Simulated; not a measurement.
# AlBH+ (singlet): one geometry, many settings, part 2 of 2

Gaussian basis; the settings change from run to run. Earlier steps stand in the parts before.

### 6 FCI/6-31G

Contents of in.yaml:

```yaml
crystal:
  periodic: [false, false, false]
  atoms:
    - {symbol: B, position_ang: [0.000000, -0.138799, 1.515922]}
    - {symbol: Al, position_ang: [0.000000, 0.096806, -0.547327]}
    - {symbol: H, position_ang: [0.000000, -1.102664, -1.608146]}
basis:
  gaussian: {orbitals: 6-31G}
total_charge: 1
correlation: {method: fci, electrons: outside_noble_gas}
scf: {lower_state_search: off}
```

Started as:

```bash
$ dft run in.yaml --threads 1 --pin off --events-out ev --progress --plain --max-ram 2393MiB
```

The program printed:

```text
Functional definition: HF
  name "HF"
  cite "Fock, Z. Phys. 61, 126 (1930) doi:10.1007/BF01340294"
  parent pbe
  exchange = exact_x
  correlation = 0
these checks for a lower state are left out or cut short: stability, starts, cluster_reference, orbital_swaps, neighbouring_geometries, increment
508 factors; integrals over basis functions are off by at most 1.5e-7 eV
mean field evaluation 1: about -7256.3850 eV, gradient 8.1e0 eV
mean field evaluation 2: about -7256.3857 eV, gradient 8.1e0 eV
mean field evaluation 4: about -7257.0022 eV, gradient 9.6e-1 eV
mean field evaluation 8: about -7257.0162 eV, gradient 2.5e-3 eV
mean field -7257.01616171 eV, -266.6904249607 hartree, gradient 2.5e-6 eV, S^2 0.000000; 0 other end points of the search recorded, 0 dependent functions left out
6 core orbitals not correlated: weight in the atoms' cores, before any rotation towards them, 1.000 or more for the frozen orbitals, at most 0.000 for the correlated occupied ones
reference -7257.01616171 eV, -266.6904249607 hartree; 3, 3 occupied and 15, 15 virtual orbitals, 508 factors
state -7260.10310412 eV, -266.8038680018 hartree
Total energy: -7260.10310412 eV, -266.8038680018 hartree
Checks for a lower state left out: stability, starts, cluster_reference, orbital_swaps, neighbouring_geometries, increment
```

Wall time 1.3 s (1 thread of AMD EPYC 7B13, shared host).

From the report: 336,128 determinants, symmetry A'.

### 7 HF/6-31++G**

Changes to in.yaml since step 6:

```diff
@@ -7,5 +7,7 @@
 basis:
-  gaussian: {orbitals: 6-31G}
+  gaussian: {orbitals: "6-31++G**"}
 total_charge: 1
-correlation: {method: fci, electrons: outside_noble_gas}
+magnetization: {spin_polarized: true, initial_magnetization: 0}
+hamiltonian: {xc: hf}
 scf: {lower_state_search: off}
+output: {orbitals: {seedname: orbitals}}
```

The command is unchanged.

The program printed:

```text
Functional definition: HF
  name "HF"
  cite "Fock, Z. Phys. 61, 126 (1930) doi:10.1007/BF01340294"
  parent pbe
  exchange = exact_x
  correlation = 0
these checks for a lower state are left out or cut short: stability, starts, cluster_reference, orbital_swaps, neighbouring_geometries, increment
401 factors; integrals over basis functions are off by at most 1.4e-3 eV
mean field evaluation 1: about -7257.0681 eV, gradient 5.9e0 eV
mean field evaluation 2: about -7257.0789 eV, gradient 5.9e0 eV
mean field evaluation 4: about -7257.6491 eV, gradient 5.6e-1 eV
mean field evaluation 8: about -7257.6578 eV, gradient 2.0e-1 eV
mean field -7257.65894988 eV, -266.7140469901 hartree, gradient 5.2e-6 eV, S^2 0.000000; 0 other end points of the search recorded, 0 dependent functions left out
reference -7257.65894988 eV, -266.7140469901 hartree; 9, 9 occupied and 39, 39 virtual orbitals, 401 factors
Total energy: -7257.65894988 eV, -266.7140469901 hartree
Checks for a lower state left out: stability, starts, cluster_reference, orbital_swaps, neighbouring_geometries, increment
```

Wall time 0.24 s (1 thread of AMD EPYC 7B13, shared host).

From the report: ⟨S²⟩ of the determinant 0.000 (pure singlet: 0.00).

### 8 CCSD/6-31G*

Contents of in.yaml:

```yaml
crystal:
  periodic: [false, false, false]
  atoms:
    - {symbol: B, position_ang: [0.000000, -0.138799, 1.515922]}
    - {symbol: Al, position_ang: [0.000000, 0.096806, -0.547327]}
    - {symbol: H, position_ang: [0.000000, -1.102664, -1.608146]}
basis:
  gaussian: {orbitals: "6-31G*"}
total_charge: 1
magnetization: {spin_polarized: false}
hamiltonian: {xc: {name: r2SCAN}}
correlation: {method: ccsd, electrons: outside_noble_gas}
scf: {lower_state_search: light}
output: {forces: true}
```

The command is unchanged.

The program printed:

```text
Functional definition: r2SCAN
  name "r2SCAN"
  cite "Furness, Kaplan, Ning, Perdew & Sun, J. Phys. Chem. Lett. 11, 8208 (2020) doi:10.1021/acs.jpclett.0c02405"
  cite "Furness, Kaplan, Ning, Perdew & Sun, J. Phys. Chem. Lett. 11, 9248 (2020) doi:10.1021/acs.jpclett.0c03077"
  parent r2scan
  parameter k0 = 0.174
  parameter k1 = 0.065
  parameter a1 = 4.9479
  exchange = r2scan_x(k0 = k0, k1 = k1, a1 = a1)
  correlation = r2scan_c
336 factors; integrals over basis functions are off by at most 1.3e-3 eV
mean field evaluation 1: about -7272.6029 eV, gradient 1.5e1 eV
mean field evaluation 2: about -7272.5970 eV, gradient 1.5e1 eV
mean field evaluation 4: about -7273.4207 eV, gradient 7.9e0 eV
mean field evaluation 8: about -7273.9311 eV, gradient 1.6e-1 eV
mean field evaluation 16: about -7273.9298 eV, gradient 3.9e-6 eV
mean field -7273.92979598 eV, -267.3119895554 hartree, gradient 3.8e-6 eV, S^2 0.000000; 0 other end points of the search recorded, 0 dependent functions left out; unrestricted orbitals would lower it
mean field evaluation 32: about -7258.3708 eV, gradient 1.0e-1 eV
unrestricted determinant -7258.39431412 eV, -266.7410711276 hartree, S^2 0.9037
6 core orbitals not correlated: weight in the atoms' cores, before any rotation towards them, 1.000 or more for the frozen orbitals, at most 0.000 for the correlated occupied ones
reference -7257.27719627 eV, -266.7000178038 hartree; 3, 3 occupied and 27, 27 virtual orbitals, 336 factors
second order -2.79622694 eV of doubles, -0.16394634 eV of singles
cycle   1  -3.43824628 eV  change   -4.8e-1 eV  update   9.5e-2
cycle   2  -3.72422306 eV  change   -2.9e-1 eV  update   4.9e-2
cycle   3  -3.86824788 eV  change   -1.4e-1 eV  update   2.8e-2
cycle   4  -3.87571630 eV  change   -7.5e-3 eV  update   1.0e-2
cycle   5  -3.88073095 eV  change   -5.0e-3 eV  update   5.3e-3
cycle   6  -3.88056346 eV  change    1.7e-4 eV  update   3.2e-3
cycle   7  -3.88046911 eV  change    9.4e-5 eV  update   1.8e-3
cycle   8  -3.88196850 eV  change   -1.5e-3 eV  update   1.1e-3
cycle   9  -3.88190855 eV  change    6.0e-5 eV  update   6.4e-4
cycle  10  -3.88177094 eV  change    1.4e-4 eV  update   2.9e-4
cycle  11  -3.88188644 eV  change   -1.2e-4 eV  update   1.2e-4
cycle  12  -3.88185101 eV  change    3.5e-5 eV  update   5.1e-5
cycle  13  -3.88187439 eV  change   -2.3e-5 eV  update   2.1e-5
cycle  14  -3.88184927 eV  change    2.5e-5 eV  update   9.4e-6
cycle  15  -3.88184484 eV  change    4.4e-6 eV  update   4.1e-6
cycle  16  -3.88184708 eV  change   -2.2e-6 eV  update   2.4e-6
the calculation of the forces begins
Total energy: -7261.15904335 eV, -266.8426730528 hartree
Atom 0 at     0.000000    -0.138799     1.515922 Å, force     0.000000    -0.265765     2.807710 eV/Å
Atom 1 at     0.000000     0.096806    -0.547327 Å, force    -0.000000     0.106248    -2.854442 eV/Å
Atom 2 at     0.000000    -1.102664    -1.608146 Å, force     0.000000     0.159517     0.046732 eV/Å
Dipole moment:     0.000000     0.266119     0.092169 e Å
```

Wall time 2 s (1 thread of AMD EPYC 7B13, shared host).

From the report: correlation -3.8818 eV; T1 0.024; largest double amplitude 0.20. The orbitals are Kohn-Sham ones, so correlation energy and T1 don't compare with those on Hartree-Fock orbitals.

### 9 CASSCF(4,5)/cc-pVDZ

Contents of in.yaml:

```yaml
crystal:
  periodic: [false, false, false]
  atoms:
    - {symbol: B, position_ang: [0.000000, -0.138799, 1.515922]}
    - {symbol: Al, position_ang: [0.000000, 0.096806, -0.547327]}
    - {symbol: H, position_ang: [0.000000, -1.102664, -1.608146]}
basis:
  gaussian: {orbitals: cc-pVDZ}
total_charge: 1
correlation: {active_space: {window: {electrons: 4, orbitals: 5}}}
output: {forces: true}
```

Launched as before.

The program printed:

```text
Functional definition: HF
  name "HF"
  cite "Fock, Z. Phys. 61, 126 (1930) doi:10.1007/BF01340294"
  parent pbe
  exchange = exact_x
  correlation = 0
357 factors; integrals over basis functions are off by at most 1.1e-3 eV
mean field evaluation 1: about -7257.4764 eV, gradient 8.1e0 eV
mean field evaluation 2: about -7257.4768 eV, gradient 8.1e0 eV
mean field evaluation 4: about -7258.0602 eV, gradient 9.2e-1 eV
mean field evaluation 8: about -7258.0741 eV, gradient 2.0e-4 eV
mean field evaluation 16: about -7255.2540 eV, gradient 3.4e-1 eV
mean field evaluation 32: about -7255.4699 eV, gradient 1.7e0 eV
mean field -7258.07406916 eV, -266.7293023422 hartree, gradient 2.3e-6 eV, S^2 0.000000; 5 other end points of the search recorded, 0 dependent functions left out
reference -7258.07406916 eV, -266.7293023422 hartree; 9, 9 occupied and 28, 28 virtual orbitals, 357 factors
state -7259.92060747 eV, -266.7971613735 hartree
the calculation of the forces begins
Total energy: -7259.92060747 eV, -266.7971613735 hartree
Atom 0 at     0.000000    -0.138799     1.515922 Å, force     0.000000    -0.303143     3.042592 eV/Å
Atom 1 at     0.000000     0.096806    -0.547327 Å, force    -0.000000    -0.085136    -3.309795 eV/Å
Atom 2 at     0.000000    -1.102664    -1.608146 Å, force     0.000000     0.388278     0.267203 eV/Å
Dipole moment:     0.000000     0.283031     0.142636 e Å
```

It took 0.57 s on 1 thread of AMD EPYC 7B13, shared host.

From the report: 100 determinants; active occupations 1.95, 1.76, 0.18, 0.07, 0.06.

### 10 NEVPT2(6,5)/6-31G

Contents of in.yaml:

```yaml
crystal:
  periodic: [false, false, false]
  atoms:
    - {symbol: B, position_ang: [0.000000, -0.138799, 1.515922]}
    - {symbol: Al, position_ang: [0.000000, 0.096806, -0.547327]}
    - {symbol: H, position_ang: [0.000000, -1.102664, -1.608146]}
basis:
  gaussian: {orbitals: 6-31G, point_charges: [{charge: 1.00, position_ang: [2.531, -0.205, -0.199]}]}
total_charge: 1
correlation: {method: sc_nevpt2, electrons: outside_noble_gas, active_space: {window: {electrons: 6, orbitals: 5}, states: [{multiplicity: 1, weights: [1, 1]}, {multiplicity: 3, weights: [1]}], root: 1}}
scf: {lower_state_search: full}
```

Launched as before.

The program printed:

```text
Functional definition: HF
  name "HF"
  cite "Fock, Z. Phys. 61, 126 (1930) doi:10.1007/BF01340294"
  parent pbe
  exchange = exact_x
  correlation = 0
508 factors; integrals over basis functions are off by at most 1.5e-7 eV
mean field evaluation 1: about -7250.8670 eV, gradient 9.9e0 eV
mean field evaluation 2: about -7250.8684 eV, gradient 9.9e0 eV
mean field evaluation 4: about -7251.7312 eV, gradient 1.2e0 eV
mean field evaluation 8: about -7251.7512 eV, gradient 6.1e-4 eV
mean field -7251.75120662 eV, -266.4969414296 hartree, gradient 9.1e-6 eV, S^2 0.000000; 1 other end points of the search recorded, 0 dependent functions left out; unrestricted orbitals would lower it
reference -7251.75120662 eV, -266.4969414296 hartree; 9, 9 occupied and 15, 15 virtual orbitals, 508 factors
state -7253.30329907 eV, -266.5539797753 hartree
state -7252.09006031 eV, -266.5093940732 hartree
state -7253.30329907 eV, -266.5539797753 hartree; corrected -7254.22362979 eV, -266.5878013053 hartree
state -7252.09006031 eV, -266.5093940732 hartree; corrected -7253.10298181 eV, -266.5466182519 hartree
state -7253.35776884 eV, -266.5559815026 hartree
state -7253.35776884 eV, -266.5559815026 hartree; corrected -7254.34712855 eV, -266.5923398012 hartree
Total energy: -7253.10298181 eV, -266.5466182519 hartree
```

It took 0.57 s on 1 thread of AMD EPYC 7B13, shared host.

From the report: 100 determinants; active occupations (of the averaged states) 2.00, 1.94, 1.24, 0.69, 0.13.

### 11 The runs in one table

Where basis and cores are those of an earlier FCI/6-31G run (-7260.1031 eV), and the records show the same count of frozen orbitals and kind of state, the miss against it is given; a blank cell means that this couldn't be shown.

| level | correlated | functions | energy (eV) | from FCI (meV) | time |
| --- | --- | --- | --- | --- | --- |
| CISDT/6-31G | outside noble gas | 24 | -7259.8798 | 223.3 | 0.57 s |
| CCSDT(Q)/B on RHF/def2-SVP (relativity set) | valence | 37 | -7270.0867 |  | 2 s |
| CISD/6-31G | outside noble gas | 24 | -7259.7838 | 319.3 | 0.37 s |
| MRCISD+Q(6,4)/def2-SVP | valence | 37 | -7259.1276 |  | 0.66 s |
| FCI/6-31G | outside noble gas | 24 | -7260.1031 | 0.0 | 1.3 s |
| HF/6-31++G** |  | 48 | -7257.6589 |  | 0.24 s |
| CCSD/6-31G* (on r2SCAN orbitals) | outside noble gas | 36 | -7261.1590 |  | 2 s |
| CASSCF(4,5)/cc-pVDZ |  | 37 | -7259.9206 |  | 0.57 s |
| NEVPT2(6,5)/6-31G (excited root 1 of an average, beside a point charge) | outside noble gas | 24 | -7253.1030 |  | 0.57 s |

### 12 What came out

What follows sums up all 2 parts.

| quantity | value |
| --- | --- |
| runs | 9 |
| quickest | HF/6-31++G**, 0.24 s |
| slowest | CCSD/6-31G* (on r2SCAN orbitals), 2 s |

In words: Total energies in different bases, with other cores or another treatment of relativity can't be set against each other. CCSD/6-31G* (on r2SCAN orbitals) took 9 times as long as HF/6-31++G**; the jobs differ in more than the method. Among the correlated runs with a miss given, it spans +0 to +319 meV.
